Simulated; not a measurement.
**BSiN (triplet): PBE, r2SCAN, PBE0, B3LYP, r2SCAN0 over vertical spin and charge gaps and displaced geometries, cc-pVDZ**

Aim: run BSiN (triplet) with these functionals over vertical spin and charge gaps and displaced geometries, and hold them against the top wave-function level at the same points.

The runs use an electronic-structure code, Gaussian basis; cc-pVDZ, all electrons in the functionals.

The runs, in order: PBE, r2SCAN, PBE0, B3LYP, r2SCAN0, at charge 0, triplet; charge 0, singlet; charge 0, quintet; charge 1, doublet; charge 1, quartet; displaced geometry v1; displaced geometry v2 (not every functional at every point).

31 further runs of the same task are left out: 6 for a known fault of the program, 11 that didn't finish, 14 set aside as unsound or not needed. Runs told in other sessions of the task aren't counted.

**1. The system**

The geometry is a PBE0/def2-TZVP stationary point (not a proven minimum).

3 atoms, charge 0, spin multiplicity 3.

Atoms are counted from 1 here; the program's logs count them from 0.

Bond lengths: B1–N2 1.274 Å, N2–Si3 1.674 Å. Angles: B1–N2–Si3 180.0°.

No dispersion term is added. B3LYP takes the VWN-RPA correlation.

The geometry shown and the zero of energy belong to the point charge 0, triplet. The yardstick, UCCSDT(Q), and other wave-function levels (R restricted, U unrestricted, valence and pair active spaces) come from earlier runs.

**2. PBE, charge 0, triplet**

File in.yaml:

```yaml
crystal:
  periodic: [false, false, false]
  atoms:
    - {symbol: B, position_ang: [0.000000, 0.000000, -1.407767]}
    - {symbol: N, position_ang: [0.000000, 0.000000, -0.133267]}
    - {symbol: Si, position_ang: [0.000000, 0.000000, 1.541033]}
basis:
  gaussian: {orbitals: cc-pVDZ}
magnetization: {spin_polarized: true, initial_magnetization: 2}
hamiltonian: {xc: {name: PBE}}
output: {orbitals: {seedname: orbitals}}
```

Run with:

```console
$ dft run in.yaml --threads 1 --pin off --events-out ev --progress --plain --max-ram 2393MiB
```

The log of the run, cut to the lines that bear on the results:

```text
Functional definition: PBE
  name "PBE"
  cite "Perdew, Burke & Ernzerhof, Phys. Rev. Lett. 77, 3865 (1996) doi:10.1103/PhysRevLett.77.3865"
  parent pbe
[...]
590 factors; their error is unknown
[...]
mean field -10033.59736680 eV, -368.7279022134 hartree, gradient 9.0e-6 eV, S^2 2.019132; 1 other end points of the search recorded, 0 dependent functions left out
reference -10033.59739673 eV, -368.7279033132 hartree; 14, 12 occupied and 32, 34 virtual orbitals, 590 factors
Total energy: -10033.59739673 eV, -368.7279033132 hartree
```

Wall time 1.6 s (1 thread of Intel Xeon Platinum 8259CL at 2.50GHz, shared host).

From the report: ⟨S²⟩ of the determinant 2.019 (pure triplet: 2.00).

**3. PBE, charge 0, singlet**

in.yaml: that of step 2 with these lines changed.

```diff
@@ -8,3 +8,2 @@
   gaussian: {orbitals: cc-pVDZ}
-magnetization: {spin_polarized: true, initial_magnetization: 2}
 hamiltonian: {xc: {name: PBE}}
```

The command is unchanged.

The log of the run, cut to the lines that bear on the results:

```text
Functional definition: PBE
  name "PBE"
  cite "Perdew, Burke & Ernzerhof, Phys. Rev. Lett. 77, 3865 (1996) doi:10.1103/PhysRevLett.77.3865"
  parent pbe
[...]
590 factors; their error is unknown
[...]
mean field -10034.15579334 eV, -368.7484240101 hartree, gradient 1.6e-6 eV, S^2 0.000000; 5 other end points of the search recorded, 0 dependent functions left out
reference -10034.15581988 eV, -368.7484249853 hartree; 13, 13 occupied and 33, 33 virtual orbitals, 590 factors
Total energy: -10034.15581988 eV, -368.7484249853 hartree
```

Run time: 2 s. Hardware: 1 thread of Intel Xeon Platinum 8259CL at 2.50GHz, shared host.

From charge 0, triplet: -53.9 kJ/mol.

**4. PBE, charge 0, quintet**

in.yaml: that of step 3 with these lines changed.

```diff
@@ -8,2 +8,3 @@
   gaussian: {orbitals: cc-pVDZ}
+magnetization: {spin_polarized: true, initial_magnetization: 4}
 hamiltonian: {xc: {name: PBE}}
```

The command is unchanged.

The log of the run, cut to the lines that bear on the results:

```text
Functional definition: PBE
  name "PBE"
  cite "Perdew, Burke & Ernzerhof, Phys. Rev. Lett. 77, 3865 (1996) doi:10.1103/PhysRevLett.77.3865"
  parent pbe
[...]
590 factors; their error is unknown
[...]
mean field -10030.53666163 eV, -368.6154233730 hartree, gradient 1.8e-5 eV, S^2 6.025022; 3 other end points of the search recorded, 0 dependent functions left out
reference -10030.53669265 eV, -368.6154245129 hartree; 15, 11 occupied and 31, 35 virtual orbitals, 590 factors
Total energy: -10030.53669265 eV, -368.6154245129 hartree
```

It took 2.2 s on 1 thread of Intel Xeon Platinum 8259CL at 2.50GHz, shared host.

From the report: ⟨S²⟩ of the determinant 6.025 (pure quintet: 6.00).

From charge 0, triplet: +295.3 kJ/mol.

**5. PBE, charge 1, doublet**

in.yaml: that of step 4 with these lines changed.

```diff
@@ -8,3 +8,4 @@
   gaussian: {orbitals: cc-pVDZ}
-magnetization: {spin_polarized: true, initial_magnetization: 4}
+total_charge: 1
+magnetization: {spin_polarized: true, initial_magnetization: 1}
 hamiltonian: {xc: {name: PBE}}
```

The command is unchanged.

The log of the run, cut to the lines that bear on the results:

```text
Functional definition: PBE
  name "PBE"
  cite "Perdew, Burke & Ernzerhof, Phys. Rev. Lett. 77, 3865 (1996) doi:10.1103/PhysRevLett.77.3865"
  parent pbe
[...]
590 factors; their error is unknown
[...]
mean field -10026.72710703 eV, -368.4754248235 hartree, gradient 9.7e-6 eV, S^2 0.760361; 0 other end points of the search recorded, 0 dependent functions left out
reference -10026.72713824 eV, -368.4754259706 hartree; 13, 12 occupied and 33, 34 virtual orbitals, 590 factors
Total energy: -10026.72713824 eV, -368.4754259706 hartree
```

Run time: 1 s. Hardware: 1 thread of Intel Xeon Platinum 8259CL at 2.50GHz, shared host.

From the report: ⟨S²⟩ of the determinant 0.760 (pure doublet: 0.75).

From charge 0, triplet: +662.9 kJ/mol.

**6. PBE, charge 1, quartet**

in.yaml: that of step 5 with these lines changed.

```diff
@@ -9,3 +9,3 @@
 total_charge: 1
-magnetization: {spin_polarized: true, initial_magnetization: 1}
+magnetization: {spin_polarized: true, initial_magnetization: 3}
 hamiltonian: {xc: {name: PBE}}
```

Same command.

The log of the run, cut to the lines that bear on the results:

```text
Functional definition: PBE
  name "PBE"
  cite "Perdew, Burke & Ernzerhof, Phys. Rev. Lett. 77, 3865 (1996) doi:10.1103/PhysRevLett.77.3865"
  parent pbe
[...]
590 factors; their error is unknown
[...]
mean field -10022.89804192 eV, -368.3347092761 hartree, gradient 1.9e-5 eV, S^2 3.766630; 10 other end points of the search recorded, 0 dependent functions left out
reference -10022.89807583 eV, -368.3347105223 hartree; 14, 11 occupied and 32, 35 virtual orbitals, 590 factors
Total energy: -10022.89807583 eV, -368.3347105223 hartree
```

Wall time 5.5 s (1 thread of Intel Xeon Platinum 8259CL at 2.50GHz, shared host).

From the report: ⟨S²⟩ of the determinant 3.767 (pure quartet: 3.75).

From charge 0, triplet: +1032.3 kJ/mol.

**7. PBE, displaced geometry v1**

File in.yaml:

```yaml
crystal:
  periodic: [false, false, false]
  atoms:
    - {symbol: B, position_ang: [-0.015433, -0.009008, -1.386127]}
    - {symbol: N, position_ang: [-0.016266, -0.025151, -0.122780]}
    - {symbol: Si, position_ang: [0.031698, 0.034159, 1.508907]}
basis:
  gaussian: {orbitals: cc-pVDZ}
magnetization: {spin_polarized: true, initial_magnetization: 2}
hamiltonian: {xc: {name: PBE}}
output: {orbitals: {seedname: orbitals}}
```

The command is unchanged.

The log of the run, cut to the lines that bear on the results:

```text
Functional definition: PBE
  name "PBE"
  cite "Perdew, Burke & Ernzerhof, Phys. Rev. Lett. 77, 3865 (1996) doi:10.1103/PhysRevLett.77.3865"
  parent pbe
[...]
590 factors; their error is unknown
[...]
mean field -10033.49652689 eV, -368.7241964150 hartree, gradient 2.7e-6 eV, S^2 2.018219; 4 other end points of the search recorded, 0 dependent functions left out
reference -10033.49655670 eV, -368.7241975104 hartree; 14, 12 occupied and 32, 34 virtual orbitals, 590 factors
Total energy: -10033.49655670 eV, -368.7241975104 hartree
```

It took 6.5 s on 1 thread of Intel Xeon Platinum 8259CL at 2.50GHz, shared host.

From the report: ⟨S²⟩ of the determinant 2.018 (pure triplet: 2.00).

From charge 0, triplet: +9.7 kJ/mol.

**8. PBE, displaced geometry v2**

File in.yaml:

```yaml
crystal:
  periodic: [false, false, false]
  atoms:
    - {symbol: B, position_ang: [0.084376, 0.005225, -1.412769]}
    - {symbol: N, position_ang: [-0.080498, 0.013599, -0.126675]}
    - {symbol: Si, position_ang: [-0.003878, -0.018825, 1.539444]}
basis:
  gaussian: {orbitals: cc-pVDZ}
magnetization: {spin_polarized: true, initial_magnetization: 2}
hamiltonian: {xc: {name: PBE}}
output: {orbitals: {seedname: orbitals}}
```

Launched as before.

The log of the run, cut to the lines that bear on the results:

```text
Functional definition: PBE
  name "PBE"
  cite "Perdew, Burke & Ernzerhof, Phys. Rev. Lett. 77, 3865 (1996) doi:10.1103/PhysRevLett.77.3865"
  parent pbe
[...]
590 factors; their error is unknown
[...]
mean field -10033.60364285 eV, -368.7281328540 hartree, gradient 4.9e-6 eV, S^2 2.020062; 4 other end points of the search recorded, 0 dependent functions left out
reference -10033.60367283 eV, -368.7281339556 hartree; 14, 12 occupied and 32, 34 virtual orbitals, 590 factors
Total energy: -10033.60367283 eV, -368.7281339556 hartree
```

It took 4.3 s on 1 thread of Intel Xeon Platinum 8259CL at 2.50GHz, shared host.

From the report: ⟨S²⟩ of the determinant 2.020 (pure triplet: 2.00).

From charge 0, triplet: -0.6 kJ/mol.

**9. r2SCAN, charge 0, triplet**

File in.yaml:

```yaml
crystal:
  periodic: [false, false, false]
  atoms:
    - {symbol: B, position_ang: [0.000000, 0.000000, -1.407767]}
    - {symbol: N, position_ang: [0.000000, 0.000000, -0.133267]}
    - {symbol: Si, position_ang: [0.000000, 0.000000, 1.541033]}
basis:
  gaussian: {orbitals: cc-pVDZ}
magnetization: {spin_polarized: true, initial_magnetization: 2}
hamiltonian: {xc: {name: r2SCAN}}
```

The command is unchanged.

The log of the run, cut to the lines that bear on the results:

```text
Functional definition: r2SCAN
  name "r2SCAN"
  cite "Furness, Kaplan, Ning, Perdew & Sun, J. Phys. Chem. Lett. 11, 8208 (2020) doi:10.1021/acs.jpclett.0c02405"
  cite "Furness, Kaplan, Ning, Perdew & Sun, J. Phys. Chem. Lett. 11, 9248 (2020) doi:10.1021/acs.jpclett.0c03077"
  parent r2scan
[...]
590 factors; their error is unknown
[...]
mean field -10038.48328246 eV, -368.9074563021 hartree, gradient 2.4e-5 eV, S^2 2.036716; 1 other end points of the search recorded, 0 dependent functions left out
reference -10038.48329255 eV, -368.9074566727 hartree; 14, 12 occupied and 32, 34 virtual orbitals, 590 factors
Total energy: -10038.48329255 eV, -368.9074566727 hartree
```

Wall time 3.5 s (1 thread of Intel Xeon Platinum 8259CL at 2.50GHz, shared host).

From the report: ⟨S²⟩ of the determinant 2.037 (pure triplet: 2.00).

**10. r2SCAN, charge 0, singlet**

in.yaml: that of step 9 with these lines changed.

```diff
@@ -8,3 +8,3 @@
   gaussian: {orbitals: cc-pVDZ}
-magnetization: {spin_polarized: true, initial_magnetization: 2}
 hamiltonian: {xc: {name: r2SCAN}}
+output: {forces: true}
```

The command is unchanged.

The log of the run, cut to the lines that bear on the results:

```text
Functional definition: r2SCAN
  name "r2SCAN"
  cite "Furness, Kaplan, Ning, Perdew & Sun, J. Phys. Chem. Lett. 11, 8208 (2020) doi:10.1021/acs.jpclett.0c02405"
  cite "Furness, Kaplan, Ning, Perdew & Sun, J. Phys. Chem. Lett. 11, 9248 (2020) doi:10.1021/acs.jpclett.0c03077"
  parent r2scan
[...]
590 factors; their error is unknown
[...]
reference -10038.81592756 eV, -368.9196807839 hartree; 13, 13 occupied and 33, 33 virtual orbitals, 590 factors
Total energy: -10038.81592756 eV, -368.9196807839 hartree
Atom 0 at     0.000000     0.000000    -1.407767 Å, force     0.000000    -0.000000    -6.204948 eV/Å
Atom 1 at     0.000000     0.000000    -0.133267 Å, force    -0.000000    -0.000000     8.725780 eV/Å
Atom 2 at     0.000000     0.000000     1.541033 Å, force    -0.000000     0.000000    -2.520831 eV/Å
Dipole moment:    -0.000000     0.000000     1.348439 e Å
```

Wall time 3.7 s (1 thread of Intel Xeon Platinum 8259CL at 2.50GHz, shared host).

From charge 0, triplet: -32.1 kJ/mol.

**11. r2SCAN, charge 0, quintet**

in.yaml: that of step 10 with these lines changed.

```diff
@@ -8,3 +8,3 @@
   gaussian: {orbitals: cc-pVDZ}
+magnetization: {spin_polarized: true, initial_magnetization: 4}
 hamiltonian: {xc: {name: r2SCAN}}
-output: {forces: true}
```

Launched as before.

The log of the run, cut to the lines that bear on the results:

```text
Functional definition: r2SCAN
  name "r2SCAN"
  cite "Furness, Kaplan, Ning, Perdew & Sun, J. Phys. Chem. Lett. 11, 8208 (2020) doi:10.1021/acs.jpclett.0c02405"
  cite "Furness, Kaplan, Ning, Perdew & Sun, J. Phys. Chem. Lett. 11, 9248 (2020) doi:10.1021/acs.jpclett.0c03077"
  parent r2scan
[...]
590 factors; their error is unknown
[...]
mean field -10035.75087219 eV, -368.8070420767 hartree, gradient 3.2e-5 eV, S^2 6.046594; 0 other end points of the search recorded, 0 dependent functions left out
reference -10035.75088284 eV, -368.8070424682 hartree; 15, 11 occupied and 31, 35 virtual orbitals, 590 factors
Total energy: -10035.75088284 eV, -368.8070424682 hartree
```

Wall time 2.4 s (1 thread of Intel Xeon Platinum 8259CL at 2.50GHz, shared host).

From the report: ⟨S²⟩ of the determinant 6.047 (pure quintet: 6.00).

From charge 0, triplet: +263.6 kJ/mol.

**12. r2SCAN, charge 1, doublet**

in.yaml: that of step 11 with these lines changed.

```diff
@@ -8,3 +8,4 @@
   gaussian: {orbitals: cc-pVDZ}
-magnetization: {spin_polarized: true, initial_magnetization: 4}
+total_charge: 1
+magnetization: {spin_polarized: true, initial_magnetization: 1}
 hamiltonian: {xc: {name: r2SCAN}}
```

Launched as before.

The log of the run, cut to the lines that bear on the results:

```text
Functional definition: r2SCAN
  name "r2SCAN"
  cite "Furness, Kaplan, Ning, Perdew & Sun, J. Phys. Chem. Lett. 11, 8208 (2020) doi:10.1021/acs.jpclett.0c02405"
  cite "Furness, Kaplan, Ning, Perdew & Sun, J. Phys. Chem. Lett. 11, 9248 (2020) doi:10.1021/acs.jpclett.0c03077"
  parent r2scan
[...]
590 factors; their error is unknown
[...]
mean field -10031.51628531 eV, -368.6514238792 hartree, gradient 2.5e-5 eV, S^2 0.765195; 0 other end points of the search recorded, 0 dependent functions left out
reference -10031.51629633 eV, -368.6514242843 hartree; 13, 12 occupied and 33, 34 virtual orbitals, 590 factors
Total energy: -10031.51629633 eV, -368.6514242843 hartree
```

It took 2 s on 1 thread of Intel Xeon Platinum 8259CL at 2.50GHz, shared host.

From the report: ⟨S²⟩ of the determinant 0.765 (pure doublet: 0.75).

From charge 0, triplet: +672.2 kJ/mol.

**13. r2SCAN, charge 1, quartet**

in.yaml: that of step 12 with these lines changed.

```diff
@@ -9,3 +9,3 @@
 total_charge: 1
-magnetization: {spin_polarized: true, initial_magnetization: 1}
+magnetization: {spin_polarized: true, initial_magnetization: 3}
 hamiltonian: {xc: {name: r2SCAN}}
```

Launched as before.

The log of the run, cut to the lines that bear on the results:

```text
Functional definition: r2SCAN
  name "r2SCAN"
  cite "Furness, Kaplan, Ning, Perdew & Sun, J. Phys. Chem. Lett. 11, 8208 (2020) doi:10.1021/acs.jpclett.0c02405"
  cite "Furness, Kaplan, Ning, Perdew & Sun, J. Phys. Chem. Lett. 11, 9248 (2020) doi:10.1021/acs.jpclett.0c03077"
  parent r2scan
[...]
590 factors; their error is unknown
[...]
mean field -10027.94999460 eV, -368.5203651130 hartree, gradient 3.7e-5 eV, S^2 3.778610; 10 other end points of the search recorded, 0 dependent functions left out
reference -10027.95000622 eV, -368.5203655399 hartree; 14, 11 occupied and 32, 35 virtual orbitals, 590 factors
Total energy: -10027.95000622 eV, -368.5203655399 hartree
```

It took 10 s on 1 thread of Intel Xeon Platinum 8259CL at 2.50GHz, shared host.

From the report: ⟨S²⟩ of the determinant 3.779 (pure quartet: 3.75).

From charge 0, triplet: +1016.3 kJ/mol.

**14. r2SCAN, displaced geometry v1**

File in.yaml:

```yaml
crystal:
  periodic: [false, false, false]
  atoms:
    - {symbol: B, position_ang: [-0.015433, -0.009008, -1.386127]}
    - {symbol: N, position_ang: [-0.016266, -0.025151, -0.122780]}
    - {symbol: Si, position_ang: [0.031698, 0.034159, 1.508907]}
basis:
  gaussian: {orbitals: cc-pVDZ}
magnetization: {spin_polarized: true, initial_magnetization: 2}
hamiltonian: {xc: {name: r2SCAN}}
output: {forces: true}
```

Same command.

The log of the run:

```text
Functional definition: r2SCAN
  name "r2SCAN"
  cite "Furness, Kaplan, Ning, Perdew & Sun, J. Phys. Chem. Lett. 11, 8208 (2020) doi:10.1021/acs.jpclett.0c02405"
  cite "Furness, Kaplan, Ning, Perdew & Sun, J. Phys. Chem. Lett. 11, 9248 (2020) doi:10.1021/acs.jpclett.0c03077"
  parent r2scan
  parameter k0 = 0.174
  parameter k1 = 0.065
  parameter a1 = 4.9479
  exchange = r2scan_x(k0 = k0, k1 = k1, a1 = a1)
  correlation = r2scan_c
590 factors; their error is unknown
mean field evaluation 1: about -10029.4797 eV, gradient 4.6e1 eV
mean field evaluation 2: about -9972.6591 eV, gradient 9.8e1 eV
mean field evaluation 4: about -10036.2401 eV, gradient 1.6e1 eV
mean field evaluation 8: about -10038.4234 eV, gradient 1.4e-1 eV
mean field evaluation 16: about -10038.4046 eV, gradient 1.3e-4 eV
mean field evaluation 32: about -10038.4046 eV, gradient 6.8e-9 eV
mean field evaluation 64: about -10038.4028 eV, gradient 2.2e-3 eV
mean field -10038.40459854 eV, -368.9045647213 hartree, gradient 1.6e-10 eV, S^2 2.034756; 4 other end points of the search recorded, 0 dependent functions left out
the calculation of the forces begins
reference -10038.40460860 eV, -368.9045650909 hartree; 14, 12 occupied and 32, 34 virtual orbitals, 590 factors
Total energy: -10038.40460860 eV, -368.9045650909 hartree
Atom 0 at    -0.015433    -0.009008    -1.386127 Å, force    -0.015476     0.002125    -2.343666 eV/Å
Atom 1 at    -0.016266    -0.025151    -0.122780 Å, force    -0.034448    -0.058612     0.197001 eV/Å
Atom 2 at     0.031698     0.034159     1.508907 Å, force     0.049923     0.056487     2.146665 eV/Å
Dipole moment:     0.000946     0.003712    -0.185117 e Å
```

Wall time 18 s (1 thread of Intel Xeon Platinum 8259CL at 2.50GHz, shared host).

From the report: ⟨S²⟩ of the determinant 2.035 (pure triplet: 2.00).

From charge 0, triplet: +7.6 kJ/mol.

**15. r2SCAN, displaced geometry v2**

File in.yaml:

```yaml
crystal:
  periodic: [false, false, false]
  atoms:
    - {symbol: B, position_ang: [0.084376, 0.005225, -1.412769]}
    - {symbol: N, position_ang: [-0.080498, 0.013599, -0.126675]}
    - {symbol: Si, position_ang: [-0.003878, -0.018825, 1.539444]}
basis:
  gaussian: {orbitals: cc-pVDZ}
magnetization: {spin_polarized: true, initial_magnetization: 2}
hamiltonian: {xc: {name: r2SCAN}}
output: {forces: true}
```

Launched as before.

The log of the run:

```text
Functional definition: r2SCAN
  name "r2SCAN"
  cite "Furness, Kaplan, Ning, Perdew & Sun, J. Phys. Chem. Lett. 11, 8208 (2020) doi:10.1021/acs.jpclett.0c02405"
  cite "Furness, Kaplan, Ning, Perdew & Sun, J. Phys. Chem. Lett. 11, 9248 (2020) doi:10.1021/acs.jpclett.0c03077"
  parent r2scan
  parameter k0 = 0.174
  parameter k1 = 0.065
  parameter a1 = 4.9479
  exchange = r2scan_x(k0 = k0, k1 = k1, a1 = a1)
  correlation = r2scan_c
590 factors; their error is unknown
mean field evaluation 1: about -10029.7397 eV, gradient 4.5e1 eV
mean field evaluation 2: about -9969.2230 eV, gradient 9.8e1 eV
mean field evaluation 4: about -10035.9978 eV, gradient 1.7e1 eV
mean field evaluation 8: about -10038.5018 eV, gradient 1.3e-1 eV
mean field evaluation 16: about -10038.4821 eV, gradient 3.3e-4 eV
mean field evaluation 32: about -10038.4821 eV, gradient 5.0e-8 eV
mean field -10038.48207968 eV, -368.9074121008 hartree, gradient 1.0e-8 eV, S^2 2.038651; 4 other end points of the search recorded, 0 dependent functions left out
the calculation of the forces begins
reference -10038.48208977 eV, -368.9074124717 hartree; 14, 12 occupied and 32, 34 virtual orbitals, 590 factors
Total energy: -10038.48208977 eV, -368.9074124717 hartree
Atom 0 at     0.084376     0.005225    -1.412769 Å, force    -0.091718     0.012999     0.053671 eV/Å
Atom 1 at    -0.080498     0.013599    -0.126675 Å, force     0.120992    -0.007439    -0.841129 eV/Å
Atom 2 at    -0.003878    -0.018825     1.539444 Å, force    -0.029274    -0.005560     0.787458 eV/Å
Dipole moment:     0.032121    -0.002773    -0.159973 e Å
```

It took 13 s on 1 thread of Intel Xeon Platinum 8259CL at 2.50GHz, shared host.

From the report: ⟨S²⟩ of the determinant 2.039 (pure triplet: 2.00).

From charge 0, triplet: +0.1 kJ/mol.

**16. PBE0, charge 0, triplet**

File in.yaml:

```yaml
crystal:
  periodic: [false, false, false]
  atoms:
    - {symbol: B, position_ang: [0.000000, 0.000000, -1.407767]}
    - {symbol: N, position_ang: [0.000000, 0.000000, -0.133267]}
    - {symbol: Si, position_ang: [0.000000, 0.000000, 1.541033]}
basis:
  gaussian: {orbitals: cc-pVDZ}
magnetization: {spin_polarized: true, initial_magnetization: 2}
hamiltonian: {xc: {name: PBE0}}
output: {orbitals: {seedname: orbitals}}
```

The command is unchanged.

The log of the run, cut to the lines that bear on the results:

```text
Functional definition: PBE0
  name "PBE0"
  cite "Adamo & Barone, J. Chem. Phys. 110, 6158 (1999) doi:10.1063/1.478522"
  cite "Perdew, Burke & Ernzerhof, Phys. Rev. Lett. 77, 3865 (1996) doi:10.1103/PhysRevLett.77.3865"
  parent pbe
[...]
454 factors; integrals over basis functions are off by at most 1.2e-3 eV
[...]
mean field -10034.34375458 eV, -368.7553314583 hartree, gradient 1.6e-5 eV, S^2 2.030921; 0 other end points of the search recorded, 0 dependent functions left out
reference -10034.34377732 eV, -368.7553322940 hartree; 14, 12 occupied and 32, 34 virtual orbitals, 454 factors
Total energy: -10034.34377732 eV, -368.7553322940 hartree
```

Run time: 1.6 s. Hardware: 1 thread of Intel Xeon Platinum 8259CL at 2.50GHz, shared host.

From the report: ⟨S²⟩ of the determinant 2.031 (pure triplet: 2.00).

(Continued in part 2 of 3.)
